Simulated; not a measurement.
# C2H9N3: single points with varied inputs, part 2 of 2

Gaussian basis; the settings change from run to run.

### 9 PBE0-DH/ANO-RCC-VTZP

Set apart from the defaults: a point charge of -1.00 e beside it, the search for lower states set to light.

Contents of in.yaml:

```yaml
crystal:
  periodic: [false, false, false]
  atoms:
    - {symbol: C, position_ang: [-0.493490, 0.676067, 1.574842]}
    - {symbol: N, position_ang: [-0.237711, -0.471360, 0.734764]}
    - {symbol: C, position_ang: [-0.108416, -0.169133, -0.677170]}
    - {symbol: N, position_ang: [-0.128113, -1.441379, -1.354394]}
    - {symbol: N, position_ang: [1.069336, 0.619235, -0.977328]}
    - {symbol: H, position_ang: [0.383621, 1.327252, 1.604035]}
    - {symbol: H, position_ang: [-1.353232, 1.285208, 1.248258]}
    - {symbol: H, position_ang: [-0.681811, 0.344046, 2.596965]}
    - {symbol: H, position_ang: [-0.976511, -1.156518, 0.835901]}
    - {symbol: H, position_ang: [-0.964689, 0.420024, -1.050591]}
    - {symbol: H, position_ang: [0.045786, -1.294698, -2.340799]}
    - {symbol: H, position_ang: [0.627425, -2.015024, -0.993543]}
    - {symbol: H, position_ang: [1.862023, 0.257838, -0.455779]}
    - {symbol: H, position_ang: [0.942883, 1.589243, -0.716161]}
basis:
  gaussian: {orbitals: ANO-RCC-VTZP, point_charges: [{charge: -1.00, position_ang: [4.682, -0.345, 0.518]}]}
hamiltonian: {xc: {name: PBE0-DH}}
scf: {lower_state_search: light}
output: {forces: true}
```

Run with:

```sh
dft run in.yaml --threads 4 --pin off --events-out ev --progress --plain --max-ram 10444MiB
```

What it wrote:

```text
Functional definition: PBE0-DH
  name "PBE0-DH"
  cite "Brémond & Adamo, J. Chem. Phys. 135, 024106 (2011) doi:10.1063/1.3604569"
  cite "Perdew, Burke & Ernzerhof, Phys. Rev. Lett. 77, 3865 (1996) doi:10.1103/PhysRevLett.77.3865"
  parameter a = 1/2
  parameter c = 1/8
  exchange = (1 - a)*pbe_x + a*exact_x
  correlation = (1 - c)*pbe_c + c*(mp2_os + mp2_ss)
1583 factors; integrals over basis functions are off by at most 1.1e-3 eV
mean field evaluation 1: about -6676.8597 eV, gradient 6.4e1 eV
mean field evaluation 2: about -6677.3517 eV, gradient 6.4e1 eV
mean field evaluation 4: about -6685.3214 eV, gradient 4.7e0 eV
mean field evaluation 8: about -6685.3851 eV, gradient 4.5e-1 eV
mean field evaluation 16: about -6685.3855 eV, gradient 2.5e-4 eV
mean field -6685.38548954 eV, -245.6833852237 hartree, gradient 7.9e-6 eV, S^2 0.000000; 0 other end points of the search recorded, 0 dependent functions left out
5 core orbitals not correlated: weight in the atoms' cores, before any rotation towards them, 1.000 or more for the frozen orbitals, at most 0.000 for the correlated occupied ones
reference -6685.38553101 eV, -245.6833867475 hartree; 16, 16 occupied and 255, 255 virtual orbitals, 1583 factors
second order -33.26903670 eV of doubles, -0.00000000 eV of singles
the calculation of the forces begins
Total energy: -6689.54416059 eV, -245.8362135660 hartree
Relativity: scalar
Atom 0 at    -0.493490     0.676067     1.574842 Å, force     0.106838    -0.009927    -0.028972 eV/Å
Atom 1 at    -0.237711    -0.471360     0.734764 Å, force    -0.354894    -0.004257    -0.013030 eV/Å
Atom 2 at    -0.108416    -0.169133    -0.677170 Å, force     0.306780     0.357150    -0.012611 eV/Å
Atom 3 at    -0.128113    -1.441379    -1.354394 Å, force    -0.008152    -0.148814    -0.058086 eV/Å
Atom 4 at     1.069336     0.619235    -0.977328 Å, force    -0.297243    -0.130505     0.193030 eV/Å
Atom 5 at     0.383621     1.327252     1.604035 Å, force    -0.111143    -0.155808    -0.022097 eV/Å
Atom 6 at    -1.353232     1.285208     1.248258 Å, force     0.054831    -0.062957     0.012298 eV/Å
Atom 7 at    -0.681811     0.344046     2.596965 Å, force     0.034399     0.027227    -0.130381 eV/Å
Atom 8 at    -0.976511    -1.156518     0.835901 Å, force     0.149146     0.157341    -0.013084 eV/Å
Atom 9 at    -0.964689     0.420024    -1.050591 Å, force     0.031889    -0.095599     0.067759 eV/Å
Atom 10 at     0.045786    -1.294698    -2.340799 Å, force     0.065855     0.011281     0.266389 eV/Å
Atom 11 at     0.627425    -2.015024    -0.993543 Å, force    -0.061248     0.214011    -0.093223 eV/Å
Atom 12 at     1.862023     0.257838    -0.455779 Å, force     0.233141     0.047323    -0.105301 eV/Å
Atom 13 at     0.942883     1.589243    -0.716161 Å, force     0.036296    -0.257528    -0.011201 eV/Å
Dipole moment:     0.305133     0.159230     0.210818 e Å
```

Wall time 26 s (4 threads of Intel Xeon 6975P-C, shared host); peak memory 1.2 GiB.

Largest force 0.471 eV/Å, dipole 1.94 D.

### 10 revPBE0/aug-cc-pVDZ

Set apart from the defaults: unrestricted orbitals, atoms shaken by 0.03 Å, D4 dispersion.

Contents of in.yaml:

```yaml
crystal:
  periodic: [false, false, false]
  atoms:
    - {symbol: C, position_ang: [-0.478170, 0.719496, 1.567314]}
    - {symbol: N, position_ang: [-0.201107, -0.457416, 0.804196]}
    - {symbol: C, position_ang: [-0.130407, -0.202877, -0.640872]}
    - {symbol: N, position_ang: [-0.135005, -1.419877, -1.328800]}
    - {symbol: N, position_ang: [1.053840, 0.660950, -0.971662]}
    - {symbol: H, position_ang: [0.363411, 1.280378, 1.547002]}
    - {symbol: H, position_ang: [-1.317962, 1.338705, 1.242836]}
    - {symbol: H, position_ang: [-0.682933, 0.342937, 2.651263]}
    - {symbol: H, position_ang: [-0.906487, -1.212560, 0.846191]}
    - {symbol: H, position_ang: [-0.979362, 0.407783, -1.044150]}
    - {symbol: H, position_ang: [0.026400, -1.289126, -2.353458]}
    - {symbol: H, position_ang: [0.648946, -2.031617, -1.054596]}
    - {symbol: H, position_ang: [1.868617, 0.282349, -0.476261]}
    - {symbol: H, position_ang: [0.924088, 1.563321, -0.713669]}
basis:
  gaussian: {orbitals: aug-cc-pVDZ}
magnetization: {spin_polarized: true, initial_magnetization: 0}
hamiltonian: {xc: {name: revPBE0}, dispersion: d4}
output: {forces: true}
```

The command is unchanged.

What it wrote (excerpt; [...] marks lines left out):

```text
Functional definition: revPBE0
  name "revPBE0"
  cite "Zhang & Yang, Phys. Rev. Lett. 80, 890 (1998) doi:10.1103/PhysRevLett.80.890"
  cite "Adamo & Barone, J. Chem. Phys. 110, 6158 (1999) doi:10.1063/1.478522"
  cite "Perdew, Burke & Ernzerhof, Phys. Rev. Lett. 77, 3865 (1996) doi:10.1103/PhysRevLett.77.3865"
[...]
1752 factors; their error is unknown
[...]
mean field -6688.13847855 eV, -245.7845557036 hartree, gradient 1.3e-5 eV, S^2 0.000000; 0 other end points of the search recorded, 0 dependent functions left out
[...]
reference -6688.13854864 eV, -245.7845582793 hartree; 21, 21 occupied and 175, 175 virtual orbitals, 1752 factors
Total energy: -6688.71988454 eV, -245.8059219797 hartree
Atom 0 at    -0.478170     0.719496     1.567314 Å, force    -2.895972    -2.790369     2.470449 eV/Å
[...]
Atom 4 at     1.053840     0.660950    -0.971662 Å, force     0.268173    -4.433513    -0.802457 eV/Å
Atom 5 at     0.363411     1.280378     1.547002 Å, force     2.980026     2.237031     0.296566 eV/Å
Atom 6 at    -1.317962     1.338705     1.242836 Å, force    -0.506067     0.070315    -0.220591 eV/Å
Atom 7 at    -0.682933     0.342937     2.651263 Å, force     0.346723     0.990953    -1.582081 eV/Å
Atom 8 at    -0.906487    -1.212560     0.846191 Å, force     0.247974     0.729704     0.628921 eV/Å
Atom 9 at    -0.979362     0.407783    -1.044150 Å, force     0.022507    -0.254929     0.421871 eV/Å
Atom 10 at     0.026400    -1.289126    -2.353458 Å, force    -0.411737     0.180950     1.207035 eV/Å
Atom 11 at     0.648946    -2.031617    -1.054596 Å, force    -0.397329     0.428221     0.215652 eV/Å
Atom 12 at     1.868617     0.282349    -0.476261 Å, force    -0.233075     0.254683    -0.141335 eV/Å
Atom 13 at     0.924088     1.563321    -0.713669 Å, force    -0.526749     3.566541     1.094683 eV/Å
Dipole moment:    -0.004498     0.108403     0.126376 e Å
```

Wall time 6 s (4 threads of Intel Xeon 6975P-C, shared host); peak memory 0.71 GiB.

Largest force 4.720 eV/Å, dipole 0.80 D, ⟨S²⟩ 0.000.

### 11 The runs in one table

```tsv
level	charge	multiplicity	geometry	functions	energy (eV)	time
RPBE/6-31++G**	-1	2	scaled	149	-6681.868	3.7 s
wB97M-V/x2c-TZVPPall	0	3	relaxed	281	-6686.778	28 s
RPA/x2c-TZVPPall	1	2	relaxed	281	-6677.165	17 s
PBE/6-31++G**	0	1	relaxed	149	-6682.770	1.4 s
B2GP-PLYP/pcseg-2	0	1	relaxed	276	-6689.364	4.3 s
SPW92/cc-pVTZ-DK	-1	2	relaxed	276	-6636.969	7 s
B3LYP5/def2-mTZVP	0	1	relaxed	122	-6688.453	2.5 s
PBE0-DH/ANO-RCC-VTZP	0	1	relaxed, point charge	276	-6689.544	26 s
revPBE0/aug-cc-pVDZ	0	1	shaken	196	-6688.720	6 s
```

### 12 Summary of results

What follows sums up all 2 parts.

| quantity | value |
| --- | --- |
| runs | 9 |
| quickest | PBE/6-31++G**, 1.4 s |
| slowest | wB97M-V/x2c-TZVPPall, 28 s |
| spread of total energies, same state and geometry | 6.6 eV |

**Reading.** Run time spans a factor of 20, from PBE/6-31++G** to wB97M-V/x2c-TZVPPall. The jobs differ in tasks and options as well as level. At the PBE0-D4/def2-TZVP geometry and in the same state, the sound runs without point charges leave forces up to 0.54 eV/Å (PBE/6-31++G**), against 4.7 eV/Å where the atoms were moved.
